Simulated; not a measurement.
# AlF₂ (quartet): wB97M-V, HSE06, B2PLYP, RPA-PBE over vertical spin and charge gaps and displaced geometries, cc-pVDZ, part 2 of 2

Gaussian basis; cc-pVDZ, all electrons in the functionals, frozen cores in the correlation of double hybrids and RPA. Earlier steps stand in the parts before.

**13. B2PLYP, charge 0, doublet**

in.yaml

```yaml
crystal:
  periodic: [false, false, false]
  atoms:
    - {symbol: Al, position_ang: [0.000000, -0.888930, -0.000475]}
    - {symbol: F, position_ang: [0.000000, 0.631755, -0.984846]}
    - {symbol: F, position_ang: [0.000000, 0.630704, 0.985520]}
basis:
  gaussian: {orbitals: cc-pVDZ}
magnetization: {spin_polarized: true, initial_magnetization: 1}
hamiltonian: {xc: {name: B2PLYP}}
correlation: {electrons: outside_noble_gas}
```

Launch:

```console
$ dft run in.yaml --threads 1 --pin off --events-out ev --progress --plain --max-ram 2393MiB
```

Output, shortened:

```text
Functional definition: B2PLYP
  name "B2PLYP"
  cite "Grimme, J. Chem. Phys. 124, 034108 (2006) doi:10.1063/1.2148954"
  cite "Becke, Phys. Rev. A 38, 3098 (1988) doi:10.1103/PhysRevA.38.3098"
  cite "Lee, Yang & Parr, Phys. Rev. B 37, 785 (1988) doi:10.1103/PhysRevB.37.785"
[...]
443 factors; integrals over basis functions are off by at most 5.4e-4 eV
[...]
mean field -12019.86414025 eV, -441.7218597978 hartree, gradient 5.3e-6 eV, S^2 0.753542; 1 other end points of the search recorded, 0 dependent functions left out
7 core orbitals not correlated: weight in the atoms' cores, before any rotation towards them, 1.000 or more for the frozen orbitals, at most 0.000 for the correlated occupied ones
reference -12019.86425875 eV, -441.7218641523 hartree; 9, 8 occupied and 30, 31 virtual orbitals, 443 factors
second order -14.19413998 eV of doubles, -0.00000000 eV of singles
Total energy: -12023.69667654 eV, -441.8627029086 hartree
```

It took 3.3 s on 1 thread of Arm Neoverse V2, shared host.

From the report: ⟨S²⟩ of the determinant 0.754 (pure doublet: 0.75).

From charge 0, quartet: -4.218 eV.

**14. B2PLYP, charge 0, sextet**

Edit in.yaml of step 13 so:

```diff
@@ -8,3 +8,3 @@
   gaussian: {orbitals: cc-pVDZ}
-magnetization: {spin_polarized: true, initial_magnetization: 1}
+magnetization: {spin_polarized: true, initial_magnetization: 5}
 hamiltonian: {xc: {name: B2PLYP}}
```

Same command.

Output, shortened:

```text
Functional definition: B2PLYP
  name "B2PLYP"
  cite "Grimme, J. Chem. Phys. 124, 034108 (2006) doi:10.1063/1.2148954"
  cite "Becke, Phys. Rev. A 38, 3098 (1988) doi:10.1103/PhysRevA.38.3098"
  cite "Lee, Yang & Parr, Phys. Rev. B 37, 785 (1988) doi:10.1103/PhysRevB.37.785"
[...]
443 factors; integrals over basis functions are off by at most 5.4e-4 eV
[...]
mean field -12007.10185105 eV, -441.2528543202 hartree, gradient 2.0e-6 eV, S^2 8.755209; 8 other end points of the search recorded, 0 dependent functions left out
7 core orbitals not correlated: weight in the atoms' cores, before any rotation towards them, 1.000 or more for the frozen orbitals, at most 0.000 for the correlated occupied ones
reference -12007.10196984 eV, -441.2528586856 hartree; 11, 6 occupied and 28, 33 virtual orbitals, 443 factors
second order -9.85504036 eV of doubles, -0.00000000 eV of singles
Total energy: -12009.76283074 eV, -441.3506435200 hartree
```

It took 7 s on 1 thread of Arm Neoverse V2, shared host.

From the report: ⟨S²⟩ of the determinant 8.755 (pure sextet: 8.75).

From charge 0, quartet: +9.715 eV.

**15. B2PLYP, charge 1, triplet**

Edit in.yaml of step 14 so:

```diff
@@ -8,3 +8,4 @@
   gaussian: {orbitals: cc-pVDZ}
-magnetization: {spin_polarized: true, initial_magnetization: 5}
+total_charge: 1
+magnetization: {spin_polarized: true, initial_magnetization: 2}
 hamiltonian: {xc: {name: B2PLYP}}
```

The command is unchanged.

Output, shortened:

```text
Functional definition: B2PLYP
  name "B2PLYP"
  cite "Grimme, J. Chem. Phys. 124, 034108 (2006) doi:10.1063/1.2148954"
  cite "Becke, Phys. Rev. A 38, 3098 (1988) doi:10.1103/PhysRevA.38.3098"
  cite "Lee, Yang & Parr, Phys. Rev. B 37, 785 (1988) doi:10.1103/PhysRevB.37.785"
[...]
443 factors; integrals over basis functions are off by at most 5.4e-4 eV
[...]
mean field -12009.75494491 eV, -441.3503537212 hartree, gradient 5.8e-6 eV, S^2 2.014039; 2 other end points of the search recorded, 0 dependent functions left out
7 core orbitals not correlated: weight in the atoms' cores, before any rotation towards them, 1.000 or more for the frozen orbitals, at most 0.000 for the correlated occupied ones
reference -12009.75505702 eV, -441.3503578411 hartree; 9, 7 occupied and 30, 32 virtual orbitals, 443 factors
second order -13.39039386 eV of doubles, -0.00000000 eV of singles
Total energy: -12013.37046336 eV, -441.4832215735 hartree
```

Wall time 2.2 s (1 thread of Arm Neoverse V2, shared host).

From the report: ⟨S²⟩ of the determinant 2.014 (pure triplet: 2.00).

From charge 0, quartet: +6.108 eV.

**16. B2PLYP, charge 1, quintet**

Edit in.yaml of step 15 so:

```diff
@@ -9,3 +9,3 @@
 total_charge: 1
-magnetization: {spin_polarized: true, initial_magnetization: 2}
+magnetization: {spin_polarized: true, initial_magnetization: 4}
 hamiltonian: {xc: {name: B2PLYP}}
```

Same command.

Output, shortened:

```text
Functional definition: B2PLYP
  name "B2PLYP"
  cite "Grimme, J. Chem. Phys. 124, 034108 (2006) doi:10.1063/1.2148954"
  cite "Becke, Phys. Rev. A 38, 3098 (1988) doi:10.1103/PhysRevA.38.3098"
  cite "Lee, Yang & Parr, Phys. Rev. B 37, 785 (1988) doi:10.1103/PhysRevB.37.785"
[...]
443 factors; integrals over basis functions are off by at most 5.4e-4 eV
[...]
mean field -12002.14683319 eV, -441.0707607726 hartree, gradient 1.7e-6 eV, S^2 6.005396; 8 other end points of the search recorded, 0 dependent functions left out
7 core orbitals not correlated: weight in the atoms' cores, before any rotation towards them, 1.000 or more for the frozen orbitals, at most 0.000 for the correlated occupied ones
reference -12002.14695240 eV, -441.0707651534 hartree; 10, 6 occupied and 29, 33 virtual orbitals, 443 factors
second order -9.69063508 eV of doubles, -0.00000000 eV of singles
Total energy: -12004.76342387 eV, -441.1669187064 hartree
```

It took 7 s on 1 thread of Arm Neoverse V2, shared host.

From the report: ⟨S²⟩ of the determinant 6.005 (pure quintet: 6.00).

From charge 0, quartet: +14.715 eV.

**17. B2PLYP, displaced geometry v1**

in.yaml

```yaml
crystal:
  periodic: [false, false, false]
  atoms:
    - {symbol: Al, position_ang: [-0.013537, -0.896832, 0.018422]}
    - {symbol: F, position_ang: [-0.014370, 0.607804, -0.976958]}
    - {symbol: F, position_ang: [0.033594, 0.665877, 0.950795]}
basis:
  gaussian: {orbitals: cc-pVDZ}
magnetization: {spin_polarized: true, initial_magnetization: 3}
hamiltonian: {xc: {name: B2PLYP}}
correlation: {electrons: outside_noble_gas}
```

The command is unchanged.

Output, shortened:

```text
Functional definition: B2PLYP
  name "B2PLYP"
  cite "Grimme, J. Chem. Phys. 124, 034108 (2006) doi:10.1063/1.2148954"
  cite "Becke, Phys. Rev. A 38, 3098 (1988) doi:10.1103/PhysRevA.38.3098"
  cite "Lee, Yang & Parr, Phys. Rev. B 37, 785 (1988) doi:10.1103/PhysRevB.37.785"
[...]
443 factors; integrals over basis functions are off by at most 5.4e-4 eV
[...]
mean field -12015.93432582 eV, -441.5774417812 hartree, gradient 2.9e-6 eV, S^2 3.761629; 4 other end points of the search recorded, 0 dependent functions left out
7 core orbitals not correlated: weight in the atoms' cores, before any rotation towards them, 1.000 or more for the frozen orbitals, at most 0.000 for the correlated occupied ones
reference -12015.93444199 eV, -441.5774460501 hartree; 10, 7 occupied and 29, 32 virtual orbitals, 443 factors
second order -13.09905460 eV of doubles, -0.00000000 eV of singles
Total energy: -12019.47118673 eV, -441.7074190220 hartree
```

Run time: 2.7 s. Hardware: 1 thread of Arm Neoverse V2, shared host.

From the report: ⟨S²⟩ of the determinant 3.762 (pure quartet: 3.75).

From charge 0, quartet: +0.007 eV.

**18. B2PLYP, displaced geometry v2**

in.yaml

```yaml
crystal:
  periodic: [false, false, false]
  atoms:
    - {symbol: Al, position_ang: [0.074010, -0.884347, -0.004947]}
    - {symbol: F, position_ang: [-0.090864, 0.644805, -0.977580]}
    - {symbol: F, position_ang: [-0.014244, 0.611144, 0.984606]}
basis:
  gaussian: {orbitals: cc-pVDZ}
magnetization: {spin_polarized: true, initial_magnetization: 3}
hamiltonian: {xc: {name: B2PLYP}}
correlation: {electrons: outside_noble_gas}
```

The command is unchanged.

Output, shortened:

```text
Functional definition: B2PLYP
  name "B2PLYP"
  cite "Grimme, J. Chem. Phys. 124, 034108 (2006) doi:10.1063/1.2148954"
  cite "Becke, Phys. Rev. A 38, 3098 (1988) doi:10.1103/PhysRevA.38.3098"
  cite "Lee, Yang & Parr, Phys. Rev. B 37, 785 (1988) doi:10.1103/PhysRevB.37.785"
[...]
443 factors; integrals over basis functions are off by at most 5.4e-4 eV
[...]
mean field -12015.92829536 eV, -441.5772201657 hartree, gradient 3.0e-6 eV, S^2 3.762060; 4 other end points of the search recorded, 0 dependent functions left out
7 core orbitals not correlated: weight in the atoms' cores, before any rotation towards them, 1.000 or more for the frozen orbitals, at most 0.000 for the correlated occupied ones
reference -12015.92841122 eV, -441.5772244236 hartree; 10, 7 occupied and 29, 32 virtual orbitals, 443 factors
second order -13.11543554 eV of doubles, -0.00000000 eV of singles
Total energy: -12019.46957882 eV, -441.7073599324 hartree
```

Run time: 2.4 s. Hardware: 1 thread of Arm Neoverse V2, shared host.

From the report: ⟨S²⟩ of the determinant 3.762 (pure quartet: 3.75).

From charge 0, quartet: +0.009 eV.

**19. RPA-PBE, charge 0, quartet**

in.yaml

```yaml
crystal:
  periodic: [false, false, false]
  atoms:
    - {symbol: Al, position_ang: [0.000000, -0.888930, -0.000475]}
    - {symbol: F, position_ang: [0.000000, 0.631755, -0.984846]}
    - {symbol: F, position_ang: [0.000000, 0.630704, 0.985520]}
basis:
  gaussian: {orbitals: cc-pVDZ}
magnetization: {spin_polarized: true, initial_magnetization: 3}
hamiltonian: {xc: {name: PBE}}
correlation: {method: rpa, electrons: outside_noble_gas}
```

Launched as before.

Output, shortened:

```text
Functional definition: PBE
  name "PBE"
  cite "Perdew, Burke & Ernzerhof, Phys. Rev. Lett. 77, 3865 (1996) doi:10.1103/PhysRevLett.77.3865"
  parent pbe
[...]
443 factors; integrals over basis functions are off by at most 5.4e-4 eV
[...]
mean field -12018.13954070 eV, -441.6584819333 hartree, gradient 9.6e-6 eV, S^2 3.751903; 7 other end points of the search recorded, 0 dependent functions left out
7 core orbitals not correlated: weight in the atoms' cores, before any rotation towards them, 1.000 or more for the frozen orbitals, at most 0.000 for the correlated occupied ones
reference -11990.38628382 eV, -440.6385685546 hartree; 10, 7 occupied and 29, 32 virtual orbitals, 443 factors
Total energy: -12007.81431434 eV, -441.2790368633 hartree
```

Wall time 3.7 s (1 thread of Arm Neoverse V2, shared host).

From the report: ⟨S²⟩ of the determinant 3.752 (pure quartet: 3.75).

**20. RPA-PBE, charge 0, doublet**

Edit in.yaml of step 19 so:

```diff
@@ -8,3 +8,3 @@
   gaussian: {orbitals: cc-pVDZ}
-magnetization: {spin_polarized: true, initial_magnetization: 3}
+magnetization: {spin_polarized: true, initial_magnetization: 1}
 hamiltonian: {xc: {name: PBE}}
```

Launched as before.

Output, shortened:

```text
Functional definition: PBE
  name "PBE"
  cite "Perdew, Burke & Ernzerhof, Phys. Rev. Lett. 77, 3865 (1996) doi:10.1103/PhysRevLett.77.3865"
  parent pbe
[...]
443 factors; integrals over basis functions are off by at most 5.4e-4 eV
[...]
mean field -12021.98845494 eV, -441.7999269225 hartree, gradient 3.2e-6 eV, S^2 0.752438; 12 other end points of the search recorded, 0 dependent functions left out
7 core orbitals not correlated: weight in the atoms' cores, before any rotation towards them, 1.000 or more for the frozen orbitals, at most 0.000 for the correlated occupied ones
reference -11993.59329855 eV, -440.7564241724 hartree; 9, 8 occupied and 30, 31 virtual orbitals, 443 factors
Total energy: -12011.45077189 eV, -441.4126742133 hartree
```

It took 11 s on 1 thread of Arm Neoverse V2, shared host.

From the report: ⟨S²⟩ of the determinant 0.752 (pure doublet: 0.75).

From charge 0, quartet: -3.636 eV.

**21. RPA-PBE, charge 0, sextet**

Edit in.yaml of step 20 so:

```diff
@@ -8,3 +8,3 @@
   gaussian: {orbitals: cc-pVDZ}
-magnetization: {spin_polarized: true, initial_magnetization: 1}
+magnetization: {spin_polarized: true, initial_magnetization: 5}
 hamiltonian: {xc: {name: PBE}}
```

Launched as before.

Output, shortened:

```text
Functional definition: PBE
  name "PBE"
  cite "Perdew, Burke & Ernzerhof, Phys. Rev. Lett. 77, 3865 (1996) doi:10.1103/PhysRevLett.77.3865"
  parent pbe
[...]
443 factors; integrals over basis functions are off by at most 5.4e-4 eV
[...]
mean field -12008.72166821 eV, -441.3123815028 hartree, gradient 1.6e-6 eV, S^2 8.753033; 10 other end points of the search recorded, 0 dependent functions left out
7 core orbitals not correlated: weight in the atoms' cores, before any rotation towards them, 1.000 or more for the frozen orbitals, at most 0.000 for the correlated occupied ones
reference -11979.44640295 eV, -440.2365353482 hartree; 11, 6 occupied and 28, 33 virtual orbitals, 443 factors
Total energy: -11998.94298010 eV, -440.9530213429 hartree
```

Run time: 7 s. Hardware: 1 thread of Arm Neoverse V2, shared host.

From the report: ⟨S²⟩ of the determinant 8.753 (pure sextet: 8.75).

From charge 0, quartet: +8.871 eV.

**22. RPA-PBE, charge 1, triplet**

Edit in.yaml of step 21 so:

```diff
@@ -8,3 +8,4 @@
   gaussian: {orbitals: cc-pVDZ}
-magnetization: {spin_polarized: true, initial_magnetization: 5}
+total_charge: 1
+magnetization: {spin_polarized: true, initial_magnetization: 2}
 hamiltonian: {xc: {name: PBE}}
```

Launched as before.

Output, shortened:

```text
Functional definition: PBE
  name "PBE"
  cite "Perdew, Burke & Ernzerhof, Phys. Rev. Lett. 77, 3865 (1996) doi:10.1103/PhysRevLett.77.3865"
  parent pbe
[...]
443 factors; integrals over basis functions are off by at most 5.4e-4 eV
[...]
mean field -12011.91347904 eV, -441.4296783874 hartree, gradient 3.9e-6 eV, S^2 2.002182; 0 other end points of the search recorded, 0 dependent functions left out
7 core orbitals not correlated: weight in the atoms' cores, before any rotation towards them, 1.000 or more for the frozen orbitals, at most 0.000 for the correlated occupied ones
reference -11984.09373902 eV, -440.4073217985 hartree; 9, 7 occupied and 30, 32 virtual orbitals, 443 factors
Total energy: -12001.53412404 eV, -441.0482441266 hartree
```

Run time: 1.5 s. Hardware: 1 thread of Arm Neoverse V2, shared host.

From the report: ⟨S²⟩ of the determinant 2.002 (pure triplet: 2.00).

From charge 0, quartet: +6.280 eV.

**23. RPA-PBE, charge 1, quintet**

Edit in.yaml of step 22 so:

```diff
@@ -9,3 +9,3 @@
 total_charge: 1
-magnetization: {spin_polarized: true, initial_magnetization: 2}
+magnetization: {spin_polarized: true, initial_magnetization: 4}
 hamiltonian: {xc: {name: PBE}}
```

The command is unchanged.

Output, shortened:

```text
Functional definition: PBE
  name "PBE"
  cite "Perdew, Burke & Ernzerhof, Phys. Rev. Lett. 77, 3865 (1996) doi:10.1103/PhysRevLett.77.3865"
  parent pbe
[...]
443 factors; integrals over basis functions are off by at most 5.4e-4 eV
[...]
mean field -12003.50679225 eV, -441.1207383459 hartree, gradient 1.4e-6 eV, S^2 6.003181; 14 other end points of the search recorded, 0 dependent functions left out
7 core orbitals not correlated: weight in the atoms' cores, before any rotation towards them, 1.000 or more for the frozen orbitals, at most 0.000 for the correlated occupied ones
reference -11974.54210432 eV, -440.0563056978 hartree; 10, 6 occupied and 29, 33 virtual orbitals, 443 factors
Total energy: -11993.83833404 eV, -440.7654290605 hartree
```

Wall time 9.5 s (1 thread of Arm Neoverse V2, shared host).

From the report: ⟨S²⟩ of the determinant 6.003 (pure quintet: 6.00).

From charge 0, quartet: +13.976 eV.

**24. RPA-PBE, displaced geometry v1**

in.yaml

```yaml
crystal:
  periodic: [false, false, false]
  atoms:
    - {symbol: Al, position_ang: [-0.013537, -0.896832, 0.018422]}
    - {symbol: F, position_ang: [-0.014370, 0.607804, -0.976958]}
    - {symbol: F, position_ang: [0.033594, 0.665877, 0.950795]}
basis:
  gaussian: {orbitals: cc-pVDZ}
magnetization: {spin_polarized: true, initial_magnetization: 3}
hamiltonian: {xc: {name: PBE}}
correlation: {method: rpa, electrons: outside_noble_gas}
```

Same command.

Output, shortened:

```text
Functional definition: PBE
  name "PBE"
  cite "Perdew, Burke & Ernzerhof, Phys. Rev. Lett. 77, 3865 (1996) doi:10.1103/PhysRevLett.77.3865"
  parent pbe
[...]
443 factors; integrals over basis functions are off by at most 5.4e-4 eV
[...]
mean field -12018.11506522 eV, -441.6575824758 hartree, gradient 1.7e-6 eV, S^2 3.751872; 7 other end points of the search recorded, 0 dependent functions left out
7 core orbitals not correlated: weight in the atoms' cores, before any rotation towards them, 1.000 or more for the frozen orbitals, at most 0.000 for the correlated occupied ones
reference -11990.41084573 eV, -440.6394711882 hartree; 10, 7 occupied and 29, 32 virtual orbitals, 443 factors
Total energy: -12007.77191322 eV, -441.2774786508 hartree
```

It took 4 s on 1 thread of Arm Neoverse V2, shared host.

From the report: ⟨S²⟩ of the determinant 3.752 (pure quartet: 3.75).

From charge 0, quartet: +0.042 eV.

**25. RPA-PBE, displaced geometry v2**

in.yaml

```yaml
crystal:
  periodic: [false, false, false]
  atoms:
    - {symbol: Al, position_ang: [0.074010, -0.884347, -0.004947]}
    - {symbol: F, position_ang: [-0.090864, 0.644805, -0.977580]}
    - {symbol: F, position_ang: [-0.014244, 0.611144, 0.984606]}
basis:
  gaussian: {orbitals: cc-pVDZ}
magnetization: {spin_polarized: true, initial_magnetization: 3}
hamiltonian: {xc: {name: PBE}}
correlation: {method: rpa, electrons: outside_noble_gas}
```

Same command.

Output, shortened:

```text
Functional definition: PBE
  name "PBE"
  cite "Perdew, Burke & Ernzerhof, Phys. Rev. Lett. 77, 3865 (1996) doi:10.1103/PhysRevLett.77.3865"
  parent pbe
[...]
443 factors; integrals over basis functions are off by at most 5.4e-4 eV
[...]
mean field -12018.12722731 eV, -441.6580294245 hartree, gradient 2.0e-6 eV, S^2 3.751894; 5 other end points of the search recorded, 0 dependent functions left out
7 core orbitals not correlated: weight in the atoms' cores, before any rotation towards them, 1.000 or more for the frozen orbitals, at most 0.000 for the correlated occupied ones
reference -11990.38650613 eV, -440.6385767244 hartree; 10, 7 occupied and 29, 32 virtual orbitals, 443 factors
Total energy: -12007.79802587 eV, -441.2784382729 hartree
```

Run time: 3.8 s. Hardware: 1 thread of Arm Neoverse V2, shared host.

From the report: ⟨S²⟩ of the determinant 3.752 (pure quartet: 3.75).

From charge 0, quartet: +0.016 eV.

**26. The comparison**

No level is safe as a reference over these points; UCCSD(T) serves as a yardstick only. It comes from earlier runs at the same points. Energies in eV, counted from charge 0, quartet; blanks weren't run or aren't comparable.

| level | quartet to doublet | quartet to sextet | ionisation to the triplet cation | ionisation to the quintet cation | displacement v1 | displacement v2 |
| --- | --- | --- | --- | --- | --- | --- |
| UCCSD(T) | -4.185 | 9.117 | 6.115 | 14.186 | 0.003 | 0.009 |
| wB97M-V | -4.464 | 9.778 | 5.911 | 14.755 | 0.003 | 0.008 |
| HSE06 |  | 9.543 | 6.358 |  |  |  |
| B2PLYP | -4.218 | 9.715 | 6.108 | 14.715 | 0.007 | 0.009 |
| RPA-PBE | -3.636 | 8.871 | 6.280 | 13.976 | 0.042 | 0.016 |

Largest miss and mean time a point (UCCSD(T) took 21 s a point; shared hosts):

| level | largest miss (eV) | where | time a point |
| --- | --- | --- | --- |
| wB97M-V | +0.661 | quartet to sextet | 16 s |
| HSE06 | +0.425 | quartet to sextet | 3.6 s |
| B2PLYP | +0.598 | quartet to sextet | 3.9 s |
| RPA-PBE | +0.548 | quartet to doublet | 5.7 s |

**27. What came out**

This closing draws on all 2 parts.

| quantity | value |
| --- | --- |
| quartet to doublet, UCCSD(T) | -4.185 eV |
| quartet to sextet, UCCSD(T) | 9.117 eV |
| ionisation to the triplet cation, UCCSD(T) | 6.115 eV |
| ionisation to the quintet cation, UCCSD(T) | 14.186 eV |
| displacement v1, UCCSD(T) | 0.003 eV |
| displacement v2, UCCSD(T) | 0.009 eV |
| largest miss, wB97M-V | +0.661 eV (quartet to sextet) |
| largest miss, HSE06 | +0.425 eV (quartet to sextet) |
| largest miss, B2PLYP | +0.598 eV (quartet to sextet) |
| largest miss, RPA-PBE | +0.548 eV (quartet to doublet) |

What this shows: Misses are known at 6 of 6 points at best, and only functionals with that many are ranked. Of the functionals, RPA-PBE keep the smallest largest miss at the points compared (at most 0.548 eV) and wB97M-V strays most (0.661 eV, at quartet to sextet). Functionals and the yardstick converge differently with the basis, so part of each miss in cc-pVDZ is the basis. The yardstick itself may be off where one determinant is a poor start. The program flags that the yardstick's amplitudes may have other solutions at some points.
